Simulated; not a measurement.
**Where is the permittivity negative?**

Between its transverse and longitudinal optical frequencies a polar crystal has a negative permittivity, reflects like a metal and carries surface phonon polaritons.

cubic BN serves as the reference. Cubic crystals with one infrared-active mode.

Levels of theory: ω_TO: r²SCAN, linear response at the zone centre; ε∞, ε₀: r²SCAN, linear response, mean over directions (which differ by under 30 %).

Model: Lyddane–Sachs–Teller: ω_LO = ω_TO √(ε₀/ε∞); surface mode against vacuum, where ε = −1: ω_TO √((ε₀ + 1)/(ε∞ + 1)); wavelength = 10⁴/wavenumber; width = (ω_LO − ω_TO)/ω_TO.

```
crystal              ω_TO (cm⁻¹)    ε∞  ε₀ (static)  measured ω_TO (cm⁻¹)  ω_LO by LST (cm⁻¹)  surface mode (cm⁻¹)  surface-mode wavelength (μm)  band width (%)
-------------------  -----------  ----  -----------  --------------------  ------------------  -------------------  ----------------------------  --------------
LiCl (rock salt)             193  2.83         12.2                     –               400.7                358.3                          27.9             108
LiH (rock salt)              606  3.89         13.4                   592              1124.7                 1040                          9.62              86
CsH (rock salt)              402  2.86         8.65                     –               699.1                635.6                          15.7              74
LiF (rock salt)              319  1.99         8.52                   307                 660                569.2                          17.6             107
cubic BN, reference         1044  4.45         6.93                     –              1302.8               1259.3                          7.94              25
```

Runs started from generated or typed cells of the structure named: cubic BN. Not checked to be the ambient phase: CsH (rock salt). Over 15 meV/atom above the lowest phase of their formula at hand: cubic BN (60 meV/atom, r²SCAN without a dispersion term, against a layered phase; dispersion can change this difference markedly). Spin–orbit coupling is left out unless named.

Arithmetic for LiH:

ω_LO = 606 × √(13.4/3.89) = 1124.7 cm⁻¹; surface mode: 606 × √((13.4 + 1)/(3.89 + 1)) = 1040 cm⁻¹; surface-mode wavelength: 10⁴/1040 = 9.62 μm; band width: 100 × (1124.7 − 606)/606 = 86 %.

Worked for cubic BN:

1. ω_LO = 1044 × √(6.93/4.45) = 1302.8 cm⁻¹
2. surface mode: 1044 × √((6.93 + 1)/(4.45 + 1)) = 1259.3 cm⁻¹
3. surface-mode wavelength: 10⁴/1259.3 = 7.94 μm
4. band width: 100 × (1302.8 − 1044)/1044 = 25 %

Ranking by band width, highest first: LiCl (108 ± 6.7) ≈ LiF (107 ± 6.6), LiH (86 ± 6.0), CsH (rock salt) (74 ± 5.6), cubic BN (25 ± 4.0). The ± follows from allowances picked for this note (ω_TO 3 %, ε∞ 4 %, ε₀ 5 %, 0.5 % on the figure itself), carried to first order and added in quadrature; ≈ joins neighbours closer than their two ± added in quadrature. On this figure 4 of 4 candidates do clearly better than the reference.

ω_TO, computed minus measured: LiH +2 %, LiF +4 %.

Damping, which sets the quality of the modes, is not computed. Where several phases of a formula are at hand, those over 0.1 eV/atom above the lowest were not drawn (by r²SCAN where it compared them, else by the largest value; a layered or molecular lowest phase counts only with a dispersion term); other phases could lie lower still. Values belong to the structures named, which need not be the stable ones; other polymorphs differ. Rows were sampled with a lean to familiar crystals, related or not, whatever their agreement with measurement; tables with many equal figures were not kept. Limits of the draw: cubic crystals with one polar mode, ε₀ over 1.03 ε∞; for ε, a gap over 0.5 eV at its level, values under 300, no layered crystals; no unfamiliar magnets, and cubic perovskites only if shown or known to be stable. As a rule kept out of such tables: 4f compounds, open-shell compounds run without a Hubbard term, cells found unstable in the tests at hand, cells close to a higher symmetry, and runs set to a pressure or over 12 % in volume from the crystal's fullest run. A dash marks a value that is not given here.

A measured value of the kinds listed is shown where the reference table holds a checked lead value of that kind for the structure, not marked there as doubtful, approximate or recalled, whatever its agreement with ours; values from the Materials Project, the COD, web pages and sources after 2024 are not used, and direct gaps only where our runs find the gap direct. Measured values: LiH ω_TO (temperature not stated), as given in arXiv:2311.05107. LiF ω_TO (printed as 1e13 Hz, an angular frequency; temperature not stated), as given in Stupka 2014, arXiv:1601.08107. Differences from them hold thermal and zero-point effects unless the basis says static lattice.
